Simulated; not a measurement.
# SiH (doublet): one geometry, many settings at distance Si1–H2 = 2.416 Å

What do other methods and options give for SiH (doublet) at this geometry, and how long do they take?

Computed with an electronic-structure code, Gaussian basis. Level: the settings change from run to run.

22 further runs of the same task are left out: 1 for a known fault of the program, 19 that didn't finish, 2 set aside as unsound or not needed.

## 1. The geometry

The geometry derives from a PBE0/def2-TZVP stationary point (not a proven minimum). One bond is set to the value named and the two fragments are kept rigid.

2 atoms, charge 0, spin multiplicity 2.

Atoms are counted from 1 here; the program's logs count them from 0.

No contacts short enough for the rule that draws bonds.

## 2. HF/cc-pVTZ-DK

File in.yaml:

```yaml
crystal:
  periodic: [false, false, false]
  atoms:
    - {symbol: Si, position_ang: [0.000000, 0.000000, 0.000000]}
    - {symbol: H, position_ang: [0.000000, 0.000000, 2.416000]}
basis:
  gaussian: {orbitals: cc-pVTZ-DK}
magnetization: {spin_polarized: true, initial_magnetization: 1}
hamiltonian: {xc: hf}
scf: {lower_state_search: light}
output: {orbitals: {seedname: orbitals}}
```

The run is started by

```console
dft run in.yaml --threads 1 --pin off --events-out ev --progress --plain --max-ram 2393MiB
```

Log:

```text
Functional definition: HF
  name "HF"
  cite "Fock, Z. Phys. 61, 126 (1930) doi:10.1007/BF01340294"
  parent pbe
  exchange = exact_x
  correlation = 0
416 factors; their error is unknown
mean field evaluation 1: about -7889.1545 eV, gradient 7.1e0 eV
mean field evaluation 2: about -7889.8871 eV, gradient 2.5e0 eV
mean field evaluation 4: about -7889.9702 eV, gradient 3.6e-1 eV
mean field evaluation 8: about -7889.9697 eV, gradient 2.2e-1 eV
mean field evaluation 16: about -7890.5702 eV, gradient 9.5e-2 eV
mean field evaluation 32: about -7890.5702 eV, gradient 7.1e-4 eV
mean field evaluation 64: about -7889.2030 eV, gradient 6.4e0 eV
mean field evaluation 96: about -7889.9778 eV, gradient 3.2e-1 eV
mean field -7890.57019480 eV, -289.9731062385 hartree, gradient 1.9e-5 eV, S^2 1.357655; 6 other end points of the search recorded, 0 dependent functions left out
reference -7890.57019480 eV, -289.9731062385 hartree; 8, 7 occupied and 40, 41 virtual orbitals, 416 factors
Total energy: -7890.57019480 eV, -289.9731062385 hartree
Relativity: scalar
```

Wall time 0.45 s (1 thread of Arm Neoverse V2, shared host).

From the report: ⟨S²⟩ of the determinant 1.358 (pure doublet: 0.75). The determinant is far from a pure spin state, so its energy mixes those of several spin states (harmless only where they are near-degenerate, as at dissociation).

## 3. MRCISD+Q(relaxed)(3,2)/def2-mTZVP

File in.yaml:

```yaml
crystal:
  periodic: [false, false, false]
  atoms:
    - {symbol: Si, position_ang: [0.000000, 0.000000, 0.000000]}
    - {symbol: H, position_ang: [0.000000, 0.000000, 2.416000]}
basis:
  gaussian: {orbitals: def2-mTZVP}
magnetization: {spin_polarized: false, initial_magnetization: 1}
correlation: {method: fic_mrcisd_q_relaxed, electrons: valence, active_space: {window: {electrons: 3, orbitals: 2}}}
scf: {lower_state_search: off}
```

The command is unchanged.

Log (excerpt; [...] marks lines left out):

```text
Functional definition: HF
  name "HF"
  cite "Fock, Z. Phys. 61, 126 (1930) doi:10.1007/BF01340294"
  parent pbe
[...]
218 factors; integrals over basis functions are off by at most 3.7e-4 eV
[...]
mean field -7873.35441615 eV, -289.3404380423 hartree, gradient 2.9e-6 eV, S^2 0.750000; 0 other end points of the search recorded, 0 dependent functions left out
reference -7873.35441615 eV, -289.3404380423 hartree; 8, 7 occupied and 17, 18 virtual orbitals, 218 factors
state -7873.35441615 eV, -289.3404380423 hartree
contracted CI cycle   1: correlation 0.00000000 eV, 0.0000000000 hartree, residual 8.92e0 eV
contracted CI cycle   2: correlation -2.18795742 eV, -0.0804059520 hartree, residual 2.67e0 eV
contracted CI cycle   3: correlation -2.44848497 eV, -0.0899801629 hartree, residual 1.22e0 eV
contracted CI cycle   4: correlation -2.49795141 eV, -0.0917980211 hartree, residual 4.91e-1 eV
contracted CI cycle   5: correlation -2.50453935 eV, -0.0920401235 hartree, residual 1.66e-1 eV
contracted CI cycle   6: correlation -2.50516970 eV, -0.0920632883 hartree, residual 4.49e-2 eV
contracted CI cycle   7: correlation -2.50521567 eV, -0.0920649779 hartree, residual 1.62e-2 eV
contracted CI cycle   8: correlation -2.50522018 eV, -0.0920651435 hartree, residual 6.00e-3 eV
contracted CI cycle   9: correlation -2.50522084 eV, -0.0920651676 hartree, residual 2.12e-3 eV
contracted CI cycle  10: correlation -2.50522092 eV, -0.0920651707 hartree, residual 6.23e-4 eV
state -7873.35441615 eV, -289.3404380423 hartree; corrected -7876.21215409 eV, -289.4454579745 hartree
WARN: 1 active orbitals are nearly empty or full. The corrections depend on them more than the energy does, and are more stable in an active space without them
Total energy: -7876.21215409 eV, -289.4454579745 hartree
Checks for a lower state left out: stability, starts, cluster_reference, orbital_swaps, neighbouring_geometries, increment
```

Wall time 0.21 s (1 thread of Arm Neoverse V2, shared host).

From the report: 1 determinant; active occupations 2.00, 1.00. The report marks this result as in doubt.

## 4. HF/6-31G*

File in.yaml:

```yaml
crystal:
  periodic: [false, false, false]
  atoms:
    - {symbol: Si, position_ang: [0.000000, 0.000000, 0.000000]}
    - {symbol: H, position_ang: [0.000000, 0.000000, 2.416000]}
basis:
  gaussian: {orbitals: "6-31G*"}
magnetization: {spin_polarized: false, initial_magnetization: 1}
hamiltonian: {xc: hf}
output: {forces: true, orbitals: {seedname: orbitals}}
```

Launched as before.

Log:

```text
Functional definition: HF
  name "HF"
  cite "Fock, Z. Phys. 61, 126 (1930) doi:10.1007/BF01340294"
  parent pbe
  exchange = exact_x
  correlation = 0
198 factors; integrals over basis functions are off by at most 2.2e-4 eV
mean field evaluation 1: about -7872.1601 eV, gradient 8.2e0 eV
mean field evaluation 2: about -7872.1604 eV, gradient 8.2e0 eV
mean field evaluation 4: about -7872.8285 eV, gradient 6.1e-1 eV
mean field evaluation 8: about -7872.8318 eV, gradient 1.1e-4 eV
mean field -7872.83176548 eV, -289.3212309844 hartree, gradient 1.7e-5 eV, S^2 0.750000; 0 other end points of the search recorded, 0 dependent functions left out
the calculation of the forces begins
reference -7872.83176548 eV, -289.3212309844 hartree; 8, 7 occupied and 13, 14 virtual orbitals, 198 factors
Total energy: -7872.83176548 eV, -289.3212309844 hartree
Atom 0 at     0.000000     0.000000     0.000000 Å, force    -0.000000    -0.000000     2.955312 eV/Å
Atom 1 at     0.000000     0.000000     2.416000 Å, force     0.000000     0.000000    -2.955312 eV/Å
Dipole moment:     0.000000     0.000000    -0.504054 e Å
```

Wall time 0.09 s (1 thread of Arm Neoverse V2, shared host).

## 5. BCCD(T) on ROHF/def2-TZVP

File in.yaml:

```yaml
crystal:
  periodic: [false, false, false]
  atoms:
    - {symbol: Si, position_ang: [0.000000, 0.000000, 0.000000]}
    - {symbol: H, position_ang: [0.000000, 0.000000, 2.416000]}
basis:
  gaussian: {orbitals: def2-TZVP}
magnetization: {spin_polarized: false, initial_magnetization: 1}
correlation: {method: bccd_t, electrons: outside_noble_gas}
accuracy: high
```

Same command.

Log (excerpt; [...] marks lines left out):

```text
Functional definition: HF
  name "HF"
  cite "Fock, Z. Phys. 61, 126 (1930) doi:10.1007/BF01340294"
  parent pbe
[...]
527 factors; integrals over basis functions are off by at most 3.9e-9 eV
[...]
mean field -7873.47859686 eV, -289.3450015993 hartree, gradient 7.4e-8 eV, S^2 0.750000; 4 other end points of the search recorded, 0 dependent functions left out
[...]
determinant -7873.47859686 eV, -289.3450015993 hartree, with singles and doubles -7876.74681205 eV, -289.4651062919 hartree
determinant -7871.93784445 eV, -289.2883799926 hartree, with singles and doubles -7874.69130277 eV, -289.3895677191 hartree
determinant -7871.65188664 eV, -289.2778712366 hartree, with singles and doubles -7874.62538782 eV, -289.3871453897 hartree
determinant -7873.36751052 eV, -289.3409192513 hartree, with singles and doubles -7876.75112834 eV, -289.4652649127 hartree
determinant -7873.36751052 eV, -289.3409192513 hartree, with singles and doubles -7876.68402998 eV, -289.4627990936 hartree
determinant -7873.47859686 eV, -289.3450015993 hartree, with singles and doubles -7876.68803177 eV, -289.4629461566 hartree
unrestricted determinant -7874.01193236 eV, -289.3646013173 hartree, S^2 1.3587
5 core orbitals not correlated: weight in the atoms' cores, before any rotation towards them, 1.000 or more for the frozen orbitals, at most 0.000 for the correlated occupied ones
reference -7873.47859686 eV, -289.3450015993 hartree; 3, 2 occupied and 35, 36 virtual orbitals, 527 factors
second order -2.24725093 eV of doubles, -0.07256085 eV of singles
cycle   1  -3.21383771 eV  change   -4.4e-3 eV  update   2.4e-2
[...]
cycle  37  -3.20562690 eV  change  -1.0e-11 eV  update  3.4e-10
perturbative correction -0.14623929 eV, -0.0053741948 hartree
Total energy: -7876.83046306 eV, -289.4681804099 hartree
```

Wall time 2.6 s (1 thread of Arm Neoverse V2, shared host).

From the report: correlation -3.3519 eV; largest double amplitude 0.23.

## 6. CCSD(T) on UHF/6-31G*

File in.yaml:

```yaml
crystal:
  periodic: [false, false, false]
  atoms:
    - {symbol: Si, position_ang: [0.000000, 0.000000, 0.000000]}
    - {symbol: H, position_ang: [0.000000, 0.000000, 2.416000]}
basis:
  gaussian: {orbitals: "6-31G*"}
magnetization: {spin_polarized: true, initial_magnetization: 1}
correlation: {method: ccsd_t, electrons: outside_noble_gas, diis_vectors: 4}
accuracy: high
```

Launched as before.

Log (excerpt; [...] marks lines left out):

```text
Functional definition: HF
  name "HF"
  cite "Fock, Z. Phys. 61, 126 (1930) doi:10.1007/BF01340294"
  parent pbe
[...]
322 factors; integrals over basis functions are off by at most 3.6e-9 eV
[...]
mean field -7873.42649381 eV, -289.3430868472 hartree, gradient 2.5e-8 eV, S^2 1.376379; 20 other end points of the search recorded, 0 dependent functions left out
determinant -7873.42649381 eV, -289.3430868472 hartree, with singles and doubles -7875.48899520 eV, -289.4188823753 hartree
determinant -7873.17549713 eV, -289.3338628895 hartree, with singles and doubles -7875.39152433 eV, -289.4153003869 hartree
determinant -7872.98940136 eV, -289.3270239962 hartree, with singles and doubles -7874.54000261 eV, -289.3840075409 hartree
determinant -7872.63584444 eV, -289.3140310191 hartree, with singles and doubles -7874.27301333 eV, -289.3741958659 hartree
[...]
determinant -7873.17549713 eV, -289.3338628895 hartree, with singles and doubles -7875.45817121 eV, -289.4177496147 hartree
determinant -7872.91086303 eV, -289.3241377657 hartree, with singles and doubles -7875.51838435 eV, -289.4199624069 hartree
determinant -7872.91086303 eV, -289.3241377657 hartree, with singles and doubles -7875.51813024 eV, -289.4199530684 hartree
5 core orbitals not correlated: weight in the atoms' cores, before any rotation towards them, 1.000 or more for the frozen orbitals, at most 0.000 for the correlated occupied ones
reference -7873.42649381 eV, -289.3430868472 hartree; 3, 2 occupied and 13, 14 virtual orbitals, 322 factors
second order -1.23055445 eV of doubles, -0.00000000 eV of singles
cycle   1  -2.08606189 eV  change    2.0e-7 eV  update   1.4e-6
[...]
cycle  24  -2.08606018 eV  change  -2.8e-10 eV  update  9.4e-11
perturbative correction -0.08050936 eV, -0.0029586643 hartree
Total energy: -7875.59306335 eV, -289.4227068094 hartree
```

Run time: 0.9 s. Hardware: 1 thread of Arm Neoverse V2, shared host.

From the report: ⟨S²⟩ of the determinant 1.376 (pure doublet: 0.75); correlation -2.1666 eV; T1 0.096; largest double amplitude 0.26. The determinant is far from a pure spin state, so its energy mixes those of several spin states (harmless only where they are near-degenerate, as at dissociation).

## 7. CCSDT(Q) on ROHF/cc-pVTZ

File in.yaml:

```yaml
crystal:
  periodic: [false, false, false]
  atoms:
    - {symbol: Si, position_ang: [0.000000, 0.000000, 0.000000]}
    - {symbol: H, position_ang: [0.000000, 0.000000, 2.416000]}
basis:
  gaussian: {orbitals: cc-pVTZ}
magnetization: {spin_polarized: false, initial_magnetization: 1}
correlation: {method: ccsdt_q, electrons: valence}
scf: {lower_state_search: light}
output: {forces: true}
```

The command is unchanged.

Log (excerpt; [...] marks lines left out):

```text
Functional definition: HF
  name "HF"
  cite "Fock, Z. Phys. 61, 126 (1930) doi:10.1007/BF01340294"
  parent pbe
[...]
504 factors; integrals over basis functions are off by at most 1.5e-7 eV
[...]
mean field -7873.63704190 eV, -289.3508243471 hartree, gradient 5.1e-6 eV, S^2 0.750000; 4 other end points of the search recorded, 0 dependent functions left out
[...]
determinant -7873.63704190 eV, -289.3508243471 hartree, with singles and doubles -7877.01448955 eV, -289.4749432588 hartree
determinant -7872.08304145 eV, -289.2937158839 hartree, with singles and doubles -7874.87267716 eV, -289.3962331053 hartree
determinant -7871.80329114 eV, -289.2834352493 hartree, with singles and doubles -7874.87279870 eV, -289.3962375718 hartree
determinant -7873.52646799 eV, -289.3467608306 hartree, with singles and doubles -7877.00754519 eV, -289.4746880584 hartree
[...]
determinant -7873.63704190 eV, -289.3508243471 hartree, with singles and doubles -7876.93578465 eV, -289.4720509072 hartree
unrestricted determinant -7874.16847862 eV, -289.3703542861 hartree, S^2 1.3578
5 core orbitals not correlated: weight in the atoms' cores, before any rotation towards them, 1.000 or more for the frozen orbitals, at most 0.000 for the correlated occupied ones
reference -7873.63704190 eV, -289.3508243471 hartree; 3, 2 occupied and 40, 41 virtual orbitals, 504 factors
second order -2.36745332 eV of doubles, -0.07347350 eV of singles
cycle   1  -2.92989731 eV  change   -4.9e-1 eV  update   9.3e-2
[...]
cycle  21  -3.48290390 eV  change   -5.0e-7 eV  update   4.4e-7
perturbative correction -0.00595325 eV, -0.0002187779 hartree
[...]
Total energy: -7877.12589906 eV, -289.4790374826 hartree
Atom 0 at     0.000000     0.000000     0.000000 Å, force     0.000000     0.000000     2.104859 eV/Å
Atom 1 at     0.000000     0.000000     2.416000 Å, force    -0.000000    -0.000000    -2.104859 eV/Å
Dipole moment:    -0.000000    -0.000000    -0.326387 e Å
```

It took 44 s on 1 thread of Arm Neoverse V2, shared host; peak memory 1 GiB.

From the report: correlation -3.4889 eV; T1 0.046; largest double amplitude 0.25.

## 8. All runs side by side

Where basis and cores are those of an earlier FCI/cc-pVTZ run (-7877.1268 eV), and the state is the same kind, the miss against it is given. † marks a result that the program doubts.

| level | correlated | functions | energy (eV) | from FCI (meV) | time |
| --- | --- | --- | --- | --- | --- |
| HF/cc-pVTZ-DK |  | 48 | -7890.5702 |  | 0.45 s |
| MRCISD+Q(relaxed)(3,2)/def2-mTZVP † | valence | 25 | -7876.2122 |  | 0.21 s |
| HF/6-31G* |  | 21 | -7872.8318 |  | 0.09 s |
| BCCD(T) on ROHF/def2-TZVP | outside noble gas | 43 | -7876.8305 |  | 2.6 s |
| CCSD(T) on UHF/6-31G* | outside noble gas | 21 | -7875.5931 |  | 0.9 s |
| CCSDT(Q) on ROHF/cc-pVTZ | valence | 48 | -7877.1259 | 0.9 | 44 s |

## 9. Outcome

```
quantity                           value
    runs                               6
quickest               HF/6-31G*, 0.09 s
 slowest  CCSDT(Q) on ROHF/cc-pVTZ, 44 s
```

What this shows: Total energies in different bases, with other cores or another treatment of relativity can't be set against each other. CCSDT(Q) on ROHF/cc-pVTZ took 484 times as long as HF/6-31G*; the jobs differ in more than the method.
